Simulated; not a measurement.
**PH₄ (doublet): trial inputs and their diagnosis at distance P1–H2 = 1.373 Å**

2 inputs are run for PH₄ (doublet) as typed; the log has to tell whether the result can be used and what must change.

Computed with an electronic-structure code, Gaussian basis. Level: the settings change from run to run.

15 further runs of the same task are left out: 11 that didn't finish, 4 set aside as unsound or not needed.

**1. What is computed**

The geometry derives from a PBE0/def2-TZVP stationary point (not a proven minimum). One bond is set to the value named and the two fragments are kept rigid.

5 atoms, charge 0, spin multiplicity 2.

Atoms are counted from 1 here; the program's logs count them from 0.

Bond lengths: P1–H2 1.373 Å, P1–H3 1.410 Å, P1–H4 1.410 Å, P1–H5 1.519 Å. Angles: H2–P1–H3 92.8°, H2–P1–H4 92.8°, H2–P1–H5 171.2°, H3–P1–H4 99.8°, H3–P1–H5 92.8°, H4–P1–H5 92.8°.

**2. Attempt 1**

Contents of in.yaml:

```yaml
crystal:
  periodic: [false, false, false]
  atoms:
    - {symbol: P, position_ang: [0.045948, 0.000000, -0.004194]}
    - {symbol: H, position_ang: [0.150747, 0.000000, -1.373189]}
    - {symbol: H, position_ang: [-0.862309, 1.078238, -0.004194]}
    - {symbol: H, position_ang: [-0.862309, -1.078238, -0.004194]}
    - {symbol: H, position_ang: [0.161898, 0.000000, 1.510474]}
basis:
  gaussian: {orbitals: 6-31G}
magnetization: {spin_polarized: false, initial_magnetization: 1}
correlation: {active_space: {window: {electrons: 5, orbitals: 6}}}
accuracy: high
symmetry: c1
```

Launch:

```console
> dft run in.yaml --threads 1 --pin off --events-out ev --progress --plain --max-ram 2393MiB
```

The program printed:

```text
Error: YAML parse error: error: line 14 column 1: unknown field `symmetry`, expected one of crystal, accuracy, basis, kpoints, hamiltonian, magnetization, projection, total_charge, correlation, batch, efield, external_charges, scf, relax, neb, saddle, md, ramp, phonons, dielectric, real_time, elastic, magnetic_configurations, gw, evaluate, workflow, output, checkpoint, execution
  --> <input>:14:1
   |
12 | correlation: {active_space: {window: {electrons: 5, orbitals: 6}}…
13 | accuracy: high
14 | symmetry: c1
   | ^ unknown field `symmetry`, expected one of crystal, accuracy, basis, kpoints, hamiltonian, magnetization, projection, total_charge, correlation, batch, efield, external_charges, scf, relax, neb, saddle, md, ramp, phonons, dielectric, real_time, elastic, magnetic_configurations, gw, evaluate, workflow, output, checkpoint, execution
```

Wall time 0.03 s (1 thread of Intel Xeon Platinum 8259CL at 2.50GHz, shared host).

Diagnosis: The run was refused. The input holds a key that the program doesn't read here. To mend it, remove it or spell it as the reference does.

**3. Attempt 2**

Contents of in.yaml:

```yaml
crystal:
  periodic: [false, false, false]
  atoms:
    - {symbol: P, position_ang: [0.045948, 0.000000, -0.004194]}
    - {symbol: H, position_ang: [0.150747, 0.000000, -1.373189]}
    - {symbol: H, position_ang: [-0.862309, 1.078238, -0.004194]}
    - {symbol: H, position_ang: [-0.862309, -1.078238, -0.004194]}
    - {symbol: H, position_ang: [0.161898, 0.000000, 1.510474]}
basis:
  gaussian: {orbitals: def2-SVP}
magnetization: {spin_polarized: false, initial_magnetization: 1}
correlation: {method: ccsd_t, frozen_orbitals: {P: 9}}
output: {forces: true}
```

Launched as before.

The program printed:

```text
Functional definition: HF
  name "HF"
  cite "Fock, Z. Phys. 61, 126 (1930) doi:10.1007/BF01340294"
  parent pbe
  exchange = exact_x
  correlation = 0
Error: "frozen_orbitals" has no count for H
```

Run time: 0.09 s. Hardware: 1 thread of Intel Xeon Platinum 8259CL at 2.50GHz, shared host.

**Diagnosis.** The run was refused. The frozen-orbital counts are incomplete or too large. Fix: leave frozen_orbitals out, or give each element a count that its core has.

**4. How the runs ended**

```tsv
attempt	level	ended	cause	time
1	CASSCF(5,6)/6-31G	refused	the input holds a key that the program doesn't read here	0.03 s
2	CCSD(T) on ROHF/def2-SVP	refused	the frozen-orbital counts are incomplete or too large	0.09 s
```

2 refused.
